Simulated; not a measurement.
# BO (doublet): from Hartree-Fock to the top rungs at distance B1–O2 = 4.023 Å, 6-31G, part 4 of 4

Gaussian basis; 6-31G, core rule «outside noble gas», up to 2 orbitals frozen. The steps go on from the part before.

**12. CASSCF and NEVPT2, 3 electrons in 3 orbitals**

in.yaml

```yaml
crystal:
  periodic: [false, false, false]
  atoms:
    - {symbol: B, position_ang: [0.000000, 0.000000, 0.000000]}
    - {symbol: O, position_ang: [0.000000, 0.000000, 4.023000]}
basis:
  gaussian: {orbitals: 6-31G}
magnetization: {spin_polarized: false, initial_magnetization: 1}
correlation: {method: sc_nevpt2, electrons: outside_noble_gas, active_space: {window: {electrons: 3, orbitals: 3}}}
```

The run is started by

```
$ dft run in.yaml --threads 1 --pin off --events-out ev --progress --plain --max-ram 2393MiB
```

What it wrote (excerpt; [...] marks lines left out):

```text
Functional definition: HF
  name "HF"
  cite "Fock, Z. Phys. 61, 126 (1930) doi:10.1007/BF01340294"
  parent pbe
[...]
201 factors; integrals over basis functions are off by at most 3.7e-4 eV
[...]
mean field -2698.72589033 eV, -99.1763472076 hartree, gradient 1.6e-6 eV, S^2 0.750000; 24 other end points of the search recorded, 0 dependent functions left out
[...]
state -2699.20994790 eV, -99.1941359952 hartree; corrected -2701.30483612 eV, -99.2711217173 hartree
state -2702.04064515 eV, -99.2981622004 hartree; corrected -2704.03988529 eV, -99.3716329204 hartree
state -2702.03701302 eV, -99.2980287221 hartree
state -2702.03701302 eV, -99.2980287221 hartree; corrected -2704.03566917 eV, -99.3714779807 hartree
state -2702.04064515 eV, -99.2981622004 hartree; corrected -2704.03988529 eV, -99.3716329204 hartree
[...]
Total energy: -2704.03988529 eV, -99.3716329204 hartree
```

It took 1.5 s on 1 thread of Arm Neoverse V1, shared host.

From the report: 5 determinants; active occupations 1.06, 1.00, 0.94.

**13. CASSCF and MRCISD+Q, 9 electrons in 8 orbitals**

in.yaml

```yaml
crystal:
  periodic: [false, false, false]
  atoms:
    - {symbol: B, position_ang: [0.000000, 0.000000, 0.000000]}
    - {symbol: O, position_ang: [0.000000, 0.000000, 4.023000]}
basis:
  gaussian: {orbitals: 6-31G}
magnetization: {spin_polarized: false, initial_magnetization: 1}
correlation: {method: fic_mrcisd_q, electrons: outside_noble_gas, active_space: {window: {electrons: 9, orbitals: 8}, shells: [{species: B, l: s, shell: 2}, {species: B, l: p, shell: 2}, {species: O, l: s, shell: 2}, {species: O, l: p, shell: 2}]}}
```

Launched as before.

What it wrote (excerpt; [...] marks lines left out):

```text
Functional definition: HF
  name "HF"
  cite "Fock, Z. Phys. 61, 126 (1930) doi:10.1007/BF01340294"
  parent pbe
[...]
312 factors; integrals over basis functions are off by at most 1.4e-7 eV
[...]
mean field -2698.72591047 eV, -99.1763479477 hartree, gradient 1.6e-6 eV, S^2 0.750000; 24 other end points of the search recorded, 0 dependent functions left out
[...]
contracted CI cycle   5: correlation -1.82197828 eV, -0.0669564669 hartree, residual 2.36e-2 eV
contracted CI cycle   6: correlation -1.82198649 eV, -0.0669567687 hartree, residual 3.40e-3 eV
contracted CI cycle   7: correlation -1.82198666 eV, -0.0669567747 hartree, residual 9.73e-4 eV
state -2702.97608703 eV, -99.3325390555 hartree; corrected -2704.84407523 eV, -99.4011863557 hartree
Total energy: -2704.84407523 eV, -99.4011863557 hartree
Checks for a lower state left out: starts, orbital_swaps
```

Wall time 3.3 s (1 thread of Arm Neoverse V1, shared host).

From the report: 980 determinants; active occupations 2.00, 2.00, 1.89, 1.07, 1.00, 0.93, 0.06, 0.06.

**14. CASSCF and NEVPT2, 9 electrons in 8 orbitals**

in.yaml

```yaml
crystal:
  periodic: [false, false, false]
  atoms:
    - {symbol: B, position_ang: [0.000000, 0.000000, 0.000000]}
    - {symbol: O, position_ang: [0.000000, 0.000000, 4.023000]}
basis:
  gaussian: {orbitals: 6-31G}
magnetization: {spin_polarized: false, initial_magnetization: 1}
correlation: {method: sc_nevpt2, electrons: outside_noble_gas, active_space: {window: {electrons: 9, orbitals: 8}, shells: [{species: B, l: s, shell: 2}, {species: B, l: p, shell: 2}, {species: O, l: s, shell: 2}, {species: O, l: p, shell: 2}]}}
```

The command is unchanged.

What it wrote (excerpt; [...] marks lines left out):

```text
Functional definition: HF
  name "HF"
  cite "Fock, Z. Phys. 61, 126 (1930) doi:10.1007/BF01340294"
  parent pbe
[...]
312 factors; integrals over basis functions are off by at most 1.4e-7 eV
[...]
mean field -2698.72591047 eV, -99.1763479477 hartree, gradient 1.6e-6 eV, S^2 0.750000; 24 other end points of the search recorded, 0 dependent functions left out
reference -2698.72591047 eV, -99.1763479477 hartree; 7, 6 occupied and 11, 12 virtual orbitals, 312 factors
state -2702.97608703 eV, -99.3325390555 hartree
state -2702.97608703 eV, -99.3325390555 hartree; corrected -2704.27434011 eV, -99.3802489761 hartree
Total energy: -2704.27434011 eV, -99.3802489761 hartree
Checks for a lower state left out: starts, orbital_swaps
```

Wall time 2.4 s (1 thread of Arm Neoverse V1, shared host).

From the report: 980 determinants; active occupations 2.00, 2.00, 1.89, 1.07, 1.00, 0.93, 0.06, 0.06.

**15. Full CI**

in.yaml

```yaml
crystal:
  periodic: [false, false, false]
  atoms:
    - {symbol: B, position_ang: [0.000000, 0.000000, 0.000000]}
    - {symbol: O, position_ang: [0.000000, 0.000000, 4.023000]}
basis:
  gaussian: {orbitals: 6-31G}
magnetization: {spin_polarized: false, initial_magnetization: 1}
correlation: {method: fci, electrons: outside_noble_gas}
```

The command is unchanged.

What it wrote (excerpt; [...] marks lines left out):

```text
Functional definition: HF
  name "HF"
  cite "Fock, Z. Phys. 61, 126 (1930) doi:10.1007/BF01340294"
  parent pbe
[...]
312 factors; integrals over basis functions are off by at most 1.4e-7 eV
[...]
mean field -2698.72591047 eV, -99.1763479477 hartree, gradient 1.6e-6 eV, S^2 0.750000; 24 other end points of the search recorded, 0 dependent functions left out
[...]
reference -2698.72591047 eV, -99.1763479477 hartree; 5, 4 occupied and 11, 12 virtual orbitals, 312 factors
state -2704.85313472 eV, -99.4015192857 hartree
2 core orbitals not correlated: weight in the atoms' cores, before any rotation towards them, 1.000 or more for the frozen orbitals, at most 0.000 for the correlated occupied ones
state -2704.85346116 eV, -99.4015312820 hartree
Total energy: -2704.85346116 eV, -99.4015312820 hartree
```

Run time: 3.1 min. Hardware: 1 thread of Arm Neoverse V1, shared host; peak memory 0.57 GiB.

From the report: 1,987,440 determinants, symmetry B1.

**16. Natural occupations**

Natural occupations of the FCI state about the gap (report; correlated orbitals 1 to 10): 1.989, 1.886, 1.663, 1.329, 0.995, 0.676, 0.357, 0.053, 0.013, 0.010. The count of effectively unpaired electrons, Σ n²(2 − n)², is 3.31; a single determinant of this spin has 1.

**17. All levels against the top one**

The yardstick is full CI for this spin, exact in this basis with these frozen cores. Rows without a time come out of other runs: HF, MP2 and CCSD of CCSD(T), CCSDT of CCSDT(Q), CASSCF and MRCISD of the multireference runs. The times of UCCSD(T) include forces.

```
          method  energy from the lowest UHF (kcal/mol)  from FCI (kcal/mol)     time
             UHF                                   0.00               +63.54   0.48 s
            UMP2                                 -45.64               +17.90         
           UCCSD                                 -62.68                +0.86         
        UCCSD(T)                                 -63.11                +0.43    4.1 s
         BCCD(T)                                 -63.08                +0.46    2.5 s
          UCCSDT                                 -63.35                +0.19         
       UCCSDT(Q)                                 -63.41                +0.13     13 s
     CASSCF pair                                   1.33               +64.87         
     NEVPT2 pair                                 -44.78               +18.76    1.5 s
     MRCISD pair                                 -59.79                +3.75         
   MRCISD+Q pair                                 -64.11                -0.57      3 s
  CASSCF valence                                 -20.25               +43.29         
  NEVPT2 valence                                 -50.19               +13.35    2.4 s
  MRCISD valence                                 -62.26                +1.28         
MRCISD+Q valence                                 -63.32                +0.22    3.3 s
             FCI                                 -63.54                    0  3.1 min
```

Among the levels timed on like hardware and quicker than the yardstick, those that no quicker one beats, quickest first: UHF (0.48 s, +63.54 kcal/mol); NEVPT2 pair (1.5 s, +18.76 kcal/mol); NEVPT2 valence (2.4 s, +13.35 kcal/mol); BCCD(T) (2.5 s, +0.46 kcal/mol); MRCISD+Q valence (3.3 s, +0.22 kcal/mol); UCCSDT(Q) (13 s, +0.13 kcal/mol).

Not comparable, so not listed: CISD; CCSDT(Q) on natural orbitals of UHF; CISDTQ (they don't share determinant, frozen orbitals or solution with the rows shown, or repeat one).

The program flags BCCD(T) as in doubt (see the logs), so those rows may rest on another solution; read them beside their warnings.

**18. Outcome**

What follows sums up all 4 parts.

```
                         quantity                                                                         value
         FCI below the UHF energy                                                                    -2.7554 eV
                    UMP2 from FCI                                                               +17.90 kcal/mol
                UCCSD(T) from FCI                                                                +0.43 kcal/mol
               UCCSDT(Q) from FCI                                                                +0.13 kcal/mol
             NEVPT2 pair from FCI                                                               +18.76 kcal/mol
           MRCISD+Q pair from FCI                                                                -0.57 kcal/mol
          NEVPT2 valence from FCI                                                               +13.35 kcal/mol
levels within 1 kcal/mol (43 meV)  UCCSD, UCCSD(T), BCCD(T), UCCSDT, UCCSDT(Q), MRCISD+Q pair, MRCISD+Q valence
   effectively unpaired electrons                                                                          3.31
```

**Reading.** UCCSD(T) misses by +0.43 kcal/mol, 0.7 % of the correlation energy. MRCISD+Q pair falls below full CI: the +Q correction isn't variational, and the cores differ from full CI's. With 3.3 effectively unpaired electrons against 1 the state is strongly multireference. Coupled cluster on one determinant still stays close here. Of the multireference levels listed MRCISD+Q valence comes nearest in total energy (+0.22 kcal/mol), which doesn't show that its space is the better one. These misses are within one basis, not against nature; the frozen cores of restricted and unrestricted runs differ, which can shift their rows.

For cost: UCCSDT(Q) gets within 0.13 kcal/mol in 13 s, where FCI took 3.1 min; the quickest level in the cost chart, UHF, takes 0.48 s and misses by 63.54 kcal/mol.
